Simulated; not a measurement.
# Relaxing CdPd

These are results of DFT PBE, scalar-relativistic, plane waves, PAW, not measurements. Cutoff 420 eV, Γ-centred k mesh, Gaussian smearing, no spin polarisation in the final step.

The start is a database structure of CdPd, space group P4/mmm (No. 123).

```xyz
2
Lattice="3.0276 0.0000 0.0000 0.0000 3.0276 0.0000 0.0000 0.0000 3.6310" Properties=species:S:1:pos:R:3 pbc="T T T"
Cd    0.0000    0.0000    0.0000
Pd    1.5138    1.5138    1.8155
```

Steps on the 6×6×6 mesh (2 atoms). 5 of 5 steps are shown, and the free energy counts from the last. Trial steps that were taken back and renewals of the plane-wave basis can be among the rows.

| step | ΔF (meV/atom) | V (Å³/atom) | P (GPa) |
| --- | --- | --- | --- |
| 1 | 19.0 | 16.64 | 6.38 |
| 2 | 13.5 | 18.33 | -4.59 |
| 3 | 0.5 | 17.58 | -0.55 |
| 4 | 0.3 | 17.49 | -0.02 |
| 5 | 0.0 | 17.49 | -0.04 |

A final relaxation ran on a 18×18×14 mesh. The relaxed crystal, P4/mmm (No. 123):

Space group P4/mmm (No. 123). a = 3.060 Å, b = 3.060 Å, c = 3.730 Å, α = 90.00°, β = 90.00°, γ = 90.00°
```tsv
atom	site	symmetry	x	y	z
Cd	1a	4/mmm	0.0000	0.0000	0.0000
Pd	1d	4/mmm	0.5000	0.5000	0.5000
```

For CdPd, the volume per atom is 17.46 Å³. The density is 10.41 g/cm³, the energy over the elements is -0.41 eV/atom and the gap on the 18×18×14 mesh is 0 eV (a metal).

Energies over the elements count from the elements' standard structures at the same level, with no empirical corrections.

The final run used a 18×18×14 mesh on its 2-atom cell and 0.10 eV smearing. The k mesh leaves about 4 meV/atom of noise in metals.

Symmetry constrained the relaxation, so the result can be a saddle point.

Cost: 3 runs of about 1.3 core-minutes in all, on Arm Neoverse V2 (shared hosts).